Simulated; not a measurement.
# BSiN (quintet): the correlation ladder, cc-pVDZ

Aim: climb from Hartree-Fock through coupled cluster and multireference methods for BSiN (quintet) at one geometry and basis, and see what each rung misses.

Program: an electronic-structure code, Gaussian basis. Level of theory: cc-pVDZ, core rule «outside noble gas», up to 7 orbitals frozen. These are calculated values, not measurements.

Plan: UHF; CCSD(T) on ROHF; CCSD(T) on UHF; BCCD(T) on ROHF; CISD; CCSDT(Q) on ROHF; CCSDT(Q) on UHF; CASSCF and MRCISD+Q, 10 electrons in 11 orbitals; CASSCF and MRCISD+Q(relaxed), 10 electrons in 11 orbitals; CASSCF and NEVPT2, 10 electrons in 11 orbitals.

24 further runs of the same task are left out: 10 that didn't finish, 14 set aside as unsound or not needed.

### Step 1. The system

The geometry is a PBE0/def2-TZVP stationary point (not a proven minimum) of the parent state, kept for this charge and spin.

3 atoms, charge 0, spin multiplicity 5.

Atoms are counted from 1 here; the program's logs count them from 0.

Bond lengths: B1–Si2 1.862 Å, Si2–N3 1.606 Å. Angles: B1–Si2–N3 180.0°.

In the tables R marks a restricted open-shell determinant and U an unrestricted one; 'valence' is the active space of 10 electrons in 11 orbitals; energies count from the table's Hartree-Fock row.

### Step 2. UHF

in.yaml reads:

```yaml
crystal:
  periodic: [false, false, false]
  atoms:
    - {symbol: B, position_ang: [0.000000, 0.000000, 1.776800]}
    - {symbol: Si, position_ang: [0.000000, 0.000000, -0.085500]}
    - {symbol: N, position_ang: [0.000000, 0.000000, -1.691300]}
basis:
  gaussian: {orbitals: cc-pVDZ}
magnetization: {spin_polarized: true, initial_magnetization: 4}
hamiltonian: {xc: hf}
output: {orbitals: {seedname: orbitals}}
```

Command:

```bash
$ dft run in.yaml --threads 1 --pin off --events-out ev --progress --plain --max-ram 2393MiB
```

Output:

```text
Functional definition: HF
  name "HF"
  cite "Fock, Z. Phys. 61, 126 (1930) doi:10.1007/BF01340294"
  parent pbe
  exchange = exact_x
  correlation = 0
454 factors; integrals over basis functions are off by at most 1.1e-3 eV
mean field evaluation 1: about -10005.8922 eV, gradient 1.5e1 eV
mean field evaluation 2: about -10005.9797 eV, gradient 1.5e1 eV
mean field evaluation 4: about -10008.3104 eV, gradient 4.1e0 eV
mean field evaluation 8: about -10009.0104 eV, gradient 7.5e-1 eV
mean field evaluation 16: about -10009.0464 eV, gradient 1.6e-5 eV
mean field evaluation 32: about -10009.0393 eV, gradient 2.4e-1 eV
mean field evaluation 64: about -10001.2866 eV, gradient 2.2e1 eV
mean field evaluation 96: about -10007.8880 eV, gradient 1.1e-1 eV
mean field evaluation 128: about -10009.0104 eV, gradient 7.5e-1 eV
mean field evaluation 160: about -9998.2042 eV, gradient 1.4e1 eV
mean field -10009.04638609 eV, -367.8256703134 hartree, gradient 1.6e-5 eV, S^2 6.143166; 2 other end points of the search recorded, 0 dependent functions left out
reference -10009.04638609 eV, -367.8256703134 hartree; 15, 11 occupied and 31, 35 virtual orbitals, 454 factors
Total energy: -10009.04638609 eV, -367.8256703134 hartree
```

It took 0.81 s on 1 thread of Arm Neoverse V2, shared host.

From the report: ⟨S²⟩ of the determinant 6.143 (pure quintet: 6.00).

### Step 3. CCSD(T) on ROHF

Changes to in.yaml since step 2:

```diff
@@ -8,4 +8,3 @@
   gaussian: {orbitals: cc-pVDZ}
-magnetization: {spin_polarized: true, initial_magnetization: 4}
-hamiltonian: {xc: hf}
-output: {orbitals: {seedname: orbitals}}
+magnetization: {spin_polarized: false, initial_magnetization: 4}
+correlation: {method: ccsd_t, electrons: outside_noble_gas}
```

The command is unchanged.

Output, shortened:

```text
Functional definition: HF
  name "HF"
  cite "Fock, Z. Phys. 61, 126 (1930) doi:10.1007/BF01340294"
  parent pbe
[...]
454 factors; integrals over basis functions are off by at most 1.1e-3 eV
[...]
mean field -10008.78858749 eV, -367.8161963895 hartree, gradient 2.7e-6 eV, S^2 6.000000; 10 other end points of the search recorded, 0 dependent functions left out
[...]
determinant -10008.78858749 eV, -367.8161963895 hartree, with singles and doubles -10016.30541125 eV, -368.0924345677 hartree
determinant -10007.41342808 eV, -367.7656602137 hartree, with singles and doubles -10015.24545424 eV, -368.0534818661 hartree
determinant -10006.78107569 eV, -367.7424216918 hartree, with singles and doubles -10014.17374861 eV, -368.0140974106 hartree
determinant -10004.68557576 eV, -367.6654134898 hartree, with singles and doubles -10012.00267783 eV, -367.9343120311 hartree
7 core orbitals not correlated: weight in the atoms' cores, before any rotation towards them, 1.000 or more for the frozen orbitals, at most 0.000 for the correlated occupied ones
reference -10008.78858749 eV, -367.8161963895 hartree; 8, 4 occupied and 31, 35 virtual orbitals, 454 factors
second order -6.60847851 eV of doubles, -0.08673359 eV of singles
cycle   1  -7.51935753 eV  change   -2.5e-3 eV  update   3.7e-3
[...]
cycle  10  -7.52417522 eV  change   -9.5e-6 eV  update   4.9e-6
perturbative correction -0.36652029 eV, -0.0134693722 hartree
Total energy: -10016.67928300 eV, -368.1061741011 hartree
```

Run time: 3.6 s. Hardware: 1 thread of Arm Neoverse V2, shared host.

From the report: correlation -7.8907 eV; T1 0.042; largest double amplitude 0.06.

### Step 4. CCSD(T) on UHF

Changes to in.yaml since step 3:

```diff
@@ -8,3 +8,3 @@
   gaussian: {orbitals: cc-pVDZ}
-magnetization: {spin_polarized: false, initial_magnetization: 4}
+magnetization: {spin_polarized: true, initial_magnetization: 4}
 correlation: {method: ccsd_t, electrons: outside_noble_gas}
```

The command is unchanged.

Output, shortened:

```text
Functional definition: HF
  name "HF"
  cite "Fock, Z. Phys. 61, 126 (1930) doi:10.1007/BF01340294"
  parent pbe
[...]
454 factors; integrals over basis functions are off by at most 1.1e-3 eV
[...]
mean field -10009.04638609 eV, -367.8256703134 hartree, gradient 3.9e-6 eV, S^2 6.143165; 12 other end points of the search recorded, 0 dependent functions left out
determinant -10009.04638609 eV, -367.8256703134 hartree, with singles and doubles -10016.32426792 eV, -368.0931275375 hartree
determinant -10007.89018511 eV, -367.7831807110 hartree, with singles and doubles -10015.26952235 eV, -368.0543663528 hartree
determinant -10007.28537044 eV, -367.7609541822 hartree, with singles and doubles -10014.17662560 eV, -368.0142031380 hartree
7 core orbitals not correlated: weight in the atoms' cores, before any rotation towards them, 1.000 or more for the frozen orbitals, at most 0.000 for the correlated occupied ones
reference -10009.04638609 eV, -367.8256703134 hartree; 8, 4 occupied and 31, 35 virtual orbitals, 454 factors
second order -6.26083231 eV of doubles, -0.00000000 eV of singles
cycle   1  -7.27993788 eV  change   -2.1e-3 eV  update   3.2e-3
[...]
cycle  10  -7.28428214 eV  change    1.3e-6 eV  update   3.7e-6
perturbative correction -0.33792330 eV, -0.0124184523 hartree
Total energy: -10016.66859153 eV, -368.1057811970 hartree
```

It took 4.5 s on 1 thread of Arm Neoverse V2, shared host.

From the report: ⟨S²⟩ of the determinant 6.143 (pure quintet: 6.00); correlation -7.6222 eV; T1 0.041; largest double amplitude 0.07.

### Step 5. BCCD(T) on ROHF

Changes to in.yaml since step 4:

```diff
@@ -8,3 +8,3 @@
   gaussian: {orbitals: cc-pVDZ}
-magnetization: {spin_polarized: true, initial_magnetization: 4}
-correlation: {method: ccsd_t, electrons: outside_noble_gas}
+magnetization: {spin_polarized: false, initial_magnetization: 4}
+correlation: {method: bccd_t, electrons: outside_noble_gas}
```

The command is unchanged.

Output, shortened:

```text
Functional definition: HF
  name "HF"
  cite "Fock, Z. Phys. 61, 126 (1930) doi:10.1007/BF01340294"
  parent pbe
[...]
454 factors; integrals over basis functions are off by at most 1.1e-3 eV
[...]
mean field -10008.78858749 eV, -367.8161963895 hartree, gradient 2.7e-6 eV, S^2 6.000000; 10 other end points of the search recorded, 0 dependent functions left out
[...]
determinant -10008.78858749 eV, -367.8161963895 hartree, with singles and doubles -10016.30541125 eV, -368.0924345677 hartree
determinant -10007.41342808 eV, -367.7656602137 hartree, with singles and doubles -10015.24545424 eV, -368.0534818661 hartree
determinant -10006.78107569 eV, -367.7424216918 hartree, with singles and doubles -10014.17374861 eV, -368.0140974106 hartree
determinant -10004.68557576 eV, -367.6654134898 hartree, with singles and doubles -10012.00267783 eV, -367.9343120311 hartree
7 core orbitals not correlated: weight in the atoms' cores, before any rotation towards them, 1.000 or more for the frozen orbitals, at most 0.000 for the correlated occupied ones
reference -10008.78858749 eV, -367.8161963895 hartree; 8, 4 occupied and 31, 35 virtual orbitals, 454 factors
second order -6.60847851 eV of doubles, -0.08673359 eV of singles
cycle   1  -7.47785317 eV  change    3.9e-2 eV  update   2.8e-2
[...]
cycle  13  -7.49335761 eV  change   -4.3e-6 eV  update   7.5e-6
perturbative correction -0.39360396 eV, -0.0144646787 hartree
Total energy: -10016.67554906 eV, -368.1060368814 hartree
```

Run time: 3.9 s. Hardware: 1 thread of Arm Neoverse V2, shared host.

From the report: correlation -7.8870 eV; largest double amplitude 0.06.

### Step 6. CISD

Changes to in.yaml since step 5:

```diff
@@ -9,2 +9,2 @@
 magnetization: {spin_polarized: false, initial_magnetization: 4}
-correlation: {method: bccd_t, electrons: outside_noble_gas}
+correlation: {active_space: {ras: {orbitals: [4, 4, 31], electrons: 12, max_holes: 2, max_particles: 2}, fixed_orbitals: true}}
```

The command is unchanged.

Output:

```text
Functional definition: HF
  name "HF"
  cite "Fock, Z. Phys. 61, 126 (1930) doi:10.1007/BF01340294"
  parent pbe
  exchange = exact_x
  correlation = 0
454 factors; integrals over basis functions are off by at most 1.1e-3 eV
mean field evaluation 1: about -10005.8580 eV, gradient 1.9e1 eV
mean field evaluation 2: about -10005.9319 eV, gradient 2.0e1 eV
mean field evaluation 4: about -10008.1486 eV, gradient 6.0e0 eV
mean field evaluation 8: about -10008.7593 eV, gradient 1.1e0 eV
mean field evaluation 16: about -10008.7886 eV, gradient 1.2e-6 eV
mean field evaluation 32: about -10008.7886 eV, gradient 1.8e-6 eV
mean field evaluation 64: about -10008.6508 eV, gradient 2.7e0 eV
mean field evaluation 96: about -10007.5251 eV, gradient 1.1e0 eV
mean field -10008.78858749 eV, -367.8161963895 hartree, gradient 2.7e-6 eV, S^2 6.000000; 9 other end points of the search recorded, 0 dependent functions left out
reference -10008.78858749 eV, -367.8161963895 hartree; 15, 11 occupied and 31, 35 virtual orbitals, 454 factors
state -10015.66782642 eV, -368.0690037573 hartree
Total energy: -10015.66782642 eV, -368.0690037573 hartree
```

Run time: 12 s. Hardware: 1 thread of Arm Neoverse V2, shared host.

From the report: 104,517 determinants.

### Step 7. CCSDT(Q) on ROHF

Changes to in.yaml since step 6:

```diff
@@ -9,2 +9,2 @@
 magnetization: {spin_polarized: false, initial_magnetization: 4}
-correlation: {active_space: {ras: {orbitals: [4, 4, 31], electrons: 12, max_holes: 2, max_particles: 2}, fixed_orbitals: true}}
+correlation: {method: ccsdt_q, electrons: outside_noble_gas}
```

Same command.

Output, shortened:

```text
Functional definition: HF
  name "HF"
  cite "Fock, Z. Phys. 61, 126 (1930) doi:10.1007/BF01340294"
  parent pbe
[...]
836 factors; integrals over basis functions are off by at most 1.6e-7 eV
[...]
mean field -10008.78865955 eV, -367.8161990380 hartree, gradient 2.8e-6 eV, S^2 6.000000; 10 other end points of the search recorded, 0 dependent functions left out
[...]
determinant -10008.78865955 eV, -367.8161990380 hartree, with singles and doubles -10016.30548004 eV, -368.0924370958 hartree
determinant -10007.41350486 eV, -367.7656630352 hartree, with singles and doubles -10015.24552241 eV, -368.0534843712 hartree
determinant -10006.78116259 eV, -367.7424248851 hartree, with singles and doubles -10014.17383401 eV, -368.0141005491 hartree
determinant -10004.68565560 eV, -367.6654164237 hartree, with singles and doubles -10012.00275566 eV, -367.9343148913 hartree
7 core orbitals not correlated: weight in the atoms' cores, before any rotation towards them, 1.000 or more for the frozen orbitals, at most 0.000 for the correlated occupied ones
reference -10008.78865955 eV, -367.8161990380 hartree; 8, 4 occupied and 31, 35 virtual orbitals, 836 factors
second order -6.60848079 eV of doubles, -0.08673318 eV of singles
cycle   1  -7.07059492 eV  change   -3.7e-1 eV  update   1.3e-1
[...]
cycle  23  -7.95352582 eV  change   -2.1e-7 eV  update   1.3e-6
perturbative correction -0.03923184 eV, -0.0014417435 hartree
Total energy: -10016.78141722 eV, -368.1099274644 hartree
```

Wall time 35 s (1 thread of Arm Neoverse V2, shared host); peak memory 0.55 GiB.

From the report: correlation -7.9928 eV; T1 0.047; largest double amplitude 0.08.

(Part 1 of 2 ends here.)
